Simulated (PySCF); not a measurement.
**BOF (fluoro(oxo)borane) at BHLYP/cc-pVTZ**

Aim: the energy change on altering one bond length of BOF (fluoro(oxo)borane) at BHLYP/cc-pVTZ, from 2 runs. Input form: a Python script.

The calculation is run with PySCF 2.14.0.

4 further runs of the same task are left out: 1 that didn't finish, 3 set aside as unsound or not needed. Runs told in other sessions of the task aren't counted.

### 1 The molecule

The species is BOF (3 atoms), meant as a singlet with charge 0. SMILES: `O=BF`. The coordinates come from a PBE0-D4/def2-TZVP relaxation.

Bond lengths: O1–B2 1.206 Å, B2–F3 1.282 Å. Angles: O1–B2–F3 180.0°.

### 2 The energy at BHLYP/cc-pVTZ

start.xyz reads:

```xyz
3
BFO
O      0.983100    -0.565100     0.479900
B      0.020300    -0.011600     0.009900
F     -1.003400     0.576800    -0.489800
```

input.py reads:

```python
from pyscf import gto, dft

system = gto.M(
    atom='start.xyz',
    basis='cc-pvtz',
    max_memory=1860,
    charge=0,
    verbose=4,
)

mf = dft.RKS(system)
mf.xc = 'bhandhlyp'
mf.grids.level = 5
mf.conv_tol = 1e-10
mf.kernel()
if not mf.converged:
    mf = mf.newton().run(mf.mo_coeff, mf.mo_occ)

e_final = mf.e_tot
print(f'total energy: {e_final:.8f} hartree')
```

On the command line:

```console
$ OMP_NUM_THREADS=1 python input.py
```

The log of the run:

```text
PySCF version 2.14.0

[INPUT] num. atoms = 3
[INPUT] num. electrons = 22
[INPUT] charge = 0
[INPUT] spin (= nelec alpha-beta = 2S) = 0
[INPUT] symmetry False subgroup None
[INPUT] Mole.unit = angstrom
[INPUT] Symbol           X                Y                Z      unit          X                Y                Z       unit  Magmom
[INPUT]  1 O      0.983100000000  -0.565100000000   0.479900000000 AA    1.857789753060  -1.067884232992   0.906879567179 Bohr   0.0
[INPUT]  2 B      0.020300000000  -0.011600000000   0.009900000000 AA    0.038361440329  -0.021920823045   0.018708288633 Bohr   0.0
[INPUT]  3 F     -1.003400000000   0.576800000000  -0.489800000000 AA   -1.896151193389   1.089994028649  -0.925587855812 Bohr   0.0

nuclear repulsion = 51.4389501540037
number of shells = 27
number of NR pGTOs = 126
number of NR cGTOs = 90
basis = cc-pvtz
ecp = {}

******** <class 'pyscf.dft.rks.RKS'> ********
method = RKS
initial guess = minao
damping factor = 0
level_shift factor = 0
DIIS = <class 'pyscf.scf.diis.CDIIS'>
diis_start_cycle = 1
diis_space = 8
diis_damp = 0
SCF conv_tol = 1e-10
SCF conv_tol_grad = None
SCF max_cycles = 50
direct_scf = True
direct_scf_tol = 1e-13
XC library pyscf.dft.libxc version 7.0.0
    S. Lehtola, C. Steigemann, M. J.T. Oliveira, and M. A.L. Marques.,  SoftwareX 7, 1–5 (2018)
XC functionals = bhandhlyp
    Defined through Gaussian implementation.
radial grids:
    Treutler-Ahlrichs [JCP 102, 346 (1995); DOI:10.1063/1.469408] (M4) radial grids

becke partition: Becke, JCP 88, 2547 (1988); DOI:10.1063/1.454033
pruning grids: <function nwchem_prune>
grids dens level: 5
symmetrized grids: False
atomic radii adjust function: <function treutler_atomic_radii_adjust>
small_rho_cutoff = 0
Set gradient conv threshold to 1e-05
Initial guess from minao.
tot grids = 130016
init E= -200.24674265002
  HOMO = -0.510329447422325  LUMO = -0.0380597098784126  gap/eV = 12.85111
cycle= 1 E= -199.854987119103  delta_E= 0.392  |g|= 0.861  |ddm|= 1.57
  HOMO = -0.303029183257923  LUMO = 0.0161039032215538  gap/eV = 8.68405
cycle= 2 E= -199.637770278447  delta_E= 0.217  |g|=  1.4  |ddm|= 0.883
  HOMO = -0.439948184135899  LUMO = 0.0236011400430165  gap/eV = 12.61382
cycle= 3 E= -199.995979255587  delta_E= -0.358  |g|= 0.126  |ddm|= 0.544
  HOMO = -0.429299525371641  LUMO = 0.0228813313772296  gap/eV = 12.30447
cycle= 4 E= -199.998202582225  delta_E= -0.00222  |g|= 0.049  |ddm|= 0.0568
  HOMO = -0.431683587264726  LUMO = 0.0238442003636727  gap/eV = 12.39554
cycle= 5 E= -199.99853569256  delta_E= -0.000333  |g|= 0.00574  |ddm|= 0.0163
  HOMO = -0.432690883372791  LUMO = 0.0237813918561045  gap/eV = 12.42124
cycle= 6 E= -199.998545025045  delta_E= -9.33e-06  |g|= 0.00102  |ddm|= 0.00367
  HOMO = -0.432566594408477  LUMO = 0.0238701724535488  gap/eV = 12.42028
cycle= 7 E= -199.998545468302  delta_E= -4.43e-07  |g|= 0.000224  |ddm|= 0.00102
  HOMO = -0.432593830454962  LUMO = 0.023828010713407  gap/eV = 12.41987
cycle= 8 E= -199.998545486202  delta_E= -1.79e-08  |g|= 4.37e-05  |ddm|= 0.000205
  HOMO = -0.432588421916841  LUMO = 0.023831828365525  gap/eV = 12.41983
cycle= 9 E= -199.99854548669  delta_E= -4.88e-10  |g|= 7.92e-06  |ddm|= 3.19e-05
  HOMO = -0.432589964303291  LUMO = 0.0238316548455266  gap/eV = 12.41986
cycle= 10 E= -199.998545486705  delta_E= -1.42e-11  |g|= 1.31e-06  |ddm|= 5.01e-06
  HOMO = -0.432590154193009  LUMO = 0.0238317030149524  gap/eV = 12.41987
Extra cycle  E= -199.998545486705  delta_E= -7.11e-13  |g|= 1.26e-06  |ddm|= 1.13e-06
converged SCF energy = -199.998545486705
total energy: -199.99854549 hartree
```

It took 7.2 s on 1 thread of Arm Neoverse V2, shared host; peak memory 0.42 GiB.

### 3 The distorted shape at the same level

input.py reads:

```python
from pyscf import gto, dft

molecule = gto.M(
    atom='''
O      4.041064    -2.323018     1.972666
B      0.038361    -0.021921     0.018708
F     -1.896151     1.089994    -0.925588
''',
    max_memory=1860,
    verbose=4,
    unit='bohr',
    basis='cc-pvtz',
)

mf = dft.RKS(molecule, xc='bhandhlyp')
mf.grids.level = 5
mf.conv_tol = 1e-10
mf.kernel()
if not mf.converged:
    mf = mf.newton().run(mf.mo_coeff, mf.mo_occ)

etot = mf.e_tot
print('Final energy', etot)
```

On the command line:

```console
$ OMP_NUM_THREADS=1 python input.py
```

The log of the run:

```text
PySCF version 2.14.0

[INPUT] num. atoms = 3
[INPUT] num. electrons = 22
[INPUT] charge = 0
[INPUT] spin (= nelec alpha-beta = 2S) = 0
[INPUT] symmetry False subgroup None
[INPUT] Mole.unit = bohr
[INPUT] Symbol           X                Y                Z      unit          X                Y                Z       unit  Magmom
[INPUT]  1 O      2.138438976669  -1.229288186157   1.043889891957 AA    4.041064000000  -2.323018000000   1.972666000000 Bohr   0.0
[INPUT]  2 B      0.020299766988  -0.011600093641   0.009899847262 AA    0.038361000000  -0.021921000000   0.018708000000 Bohr   0.0
[INPUT]  3 F     -1.003399897663   0.576799984840  -0.489800076301 AA   -1.896151000000   1.089994000000  -0.925588000000 Bohr   0.0

nuclear repulsion = 36.233613303322
number of shells = 27
number of NR pGTOs = 126
number of NR cGTOs = 90
basis = cc-pvtz
ecp = {}

******** <class 'pyscf.dft.rks.RKS'> ********
method = RKS
initial guess = minao
damping factor = 0
level_shift factor = 0
DIIS = <class 'pyscf.scf.diis.CDIIS'>
diis_start_cycle = 1
diis_space = 8
diis_damp = 0
SCF conv_tol = 1e-10
SCF conv_tol_grad = None
SCF max_cycles = 50
direct_scf = True
direct_scf_tol = 1e-13
XC library pyscf.dft.libxc version 7.0.0
    S. Lehtola, C. Steigemann, M. J.T. Oliveira, and M. A.L. Marques.,  SoftwareX 7, 1–5 (2018)
XC functionals = bhandhlyp
    Defined through Gaussian implementation.
radial grids:
    Treutler-Ahlrichs [JCP 102, 346 (1995); DOI:10.1063/1.469408] (M4) radial grids

becke partition: Becke, JCP 88, 2547 (1988); DOI:10.1063/1.454033
pruning grids: <function nwchem_prune>
grids dens level: 5
symmetrized grids: False
atomic radii adjust function: <function treutler_atomic_radii_adjust>
small_rho_cutoff = 0
Set gradient conv threshold to 1e-05
[... 1 set-up line as earlier in the session ...]
tot grids = 130016
init E= -199.510082782012
  HOMO = -0.379499871807597  LUMO = -0.264963191489731  gap/eV = 3.11670
cycle= 1 E= -198.856282540756  delta_E= 0.654  |g|= 1.39  |ddm|= 1.41
  HOMO = -0.340162272236172  LUMO = -0.0714142646695279  gap/eV = 7.31301
cycle= 2 E= -190.955226064104  delta_E=  7.9  |g|= 3.49  |ddm|= 2.82
  HOMO = -0.263756555441255  LUMO = -0.170763649079758  gap/eV = 2.53047
cycle= 3 E= -199.553658307156  delta_E= -8.6  |g|= 0.464  |ddm|= 2.64
  HOMO = -0.295680958052065  LUMO = -0.124173024747488  gap/eV = 4.66697
cycle= 4 E= -199.632888215181  delta_E= -0.0792  |g|= 0.38  |ddm|= 0.494
  HOMO = -0.345573753228665  LUMO = -0.121857265255088  gap/eV = 6.08764
cycle= 5 E= -199.654257896154  delta_E= -0.0214  |g|= 0.0954  |ddm|= 0.145
  HOMO = -0.36613957221183  LUMO = -0.111674085407683  gap/eV = 6.92436
cycle= 6 E= -199.656565609408  delta_E= -0.00231  |g|= 0.0705  |ddm|= 0.0885
  HOMO = -0.380674703112249  LUMO = -0.123004129752669  gap/eV = 7.01157
cycle= 7 E= -199.657802220034  delta_E= -0.00124  |g|= 0.025  |ddm|= 0.0467
  HOMO = -0.379053547081708  LUMO = -0.12275267135478  gap/eV = 6.97430
cycle= 8 E= -199.658023501971  delta_E= -0.000221  |g|= 0.00537  |ddm|= 0.0199
  HOMO = -0.379571268897607  LUMO = -0.122713148738223  gap/eV = 6.98947
cycle= 9 E= -199.658038138742  delta_E= -1.46e-05  |g|= 0.000732  |ddm|= 0.00609
  HOMO = -0.379683247970484  LUMO = -0.122522558690072  gap/eV = 6.99770
cycle= 10 E= -199.658038560251  delta_E= -4.22e-07  |g|= 0.00017  |ddm|= 0.0014
  HOMO = -0.379707748771908  LUMO = -0.122490949305588  gap/eV = 6.99923
cycle= 11 E= -199.658038566786  delta_E= -6.54e-09  |g|= 2.18e-05  |ddm|= 0.000136
  HOMO = -0.379704957465948  LUMO = -0.122489716656558  gap/eV = 6.99918
cycle= 12 E= -199.658038566919  delta_E= -1.33e-10  |g|= 6.62e-06  |ddm|= 1.73e-05
  HOMO = -0.379704999230192  LUMO = -0.122490314293046  gap/eV = 6.99917
cycle= 13 E= -199.65803856693  delta_E= -1.08e-11  |g|= 1.11e-06  |ddm|= 4.13e-06
  HOMO = -0.379705119667452  LUMO = -0.122490530761382  gap/eV = 6.99917
Extra cycle  E= -199.658038566931  delta_E= -1.59e-12  |g|= 1.01e-06  |ddm|= 2.48e-06
converged SCF energy = -199.658038566931
Final energy -199.65803856693134
```

It took 8.4 s on 1 thread of Arm Neoverse V2, shared host; peak memory 0.43 GiB.

### 4 Results

Level: BHLYP/cc-pVTZ.

| quantity | value |
| --- | --- |
| first shape: total energy | -199.99855 Eh |
| first shape: dipole moment | 2.20 D |
| first shape: HOMO energy | -11.77 eV |
| first shape: LUMO energy | 0.65 eV |
| first shape: HOMO–LUMO gap | 12.42 eV |
| distorted shape: total energy | -199.65804 Eh |
| distorted shape: dipole moment | 2.87 D |
| distorted shape: HOMO energy | -10.33 eV |
| distorted shape: LUMO energy | -3.33 eV |
| distorted shape: HOMO–LUMO gap | 7.00 eV |
| energy change with the O1–B2 bond stretched from 1.206 to 2.653 Å | 9.266 eV |

What this shows: With the O1–B2 bond stretched from 1.206 to 2.653 Å the energy rises by 9.27 eV (894 kJ/mol). The first shape isn't relaxed at this level, so the change isn't measured from a minimum. A restricted reference can't describe the breaking bond well at this length. Mulliken charges (first shape) run from -0.24 on O1 to +0.41 on B2; they depend strongly on the basis.
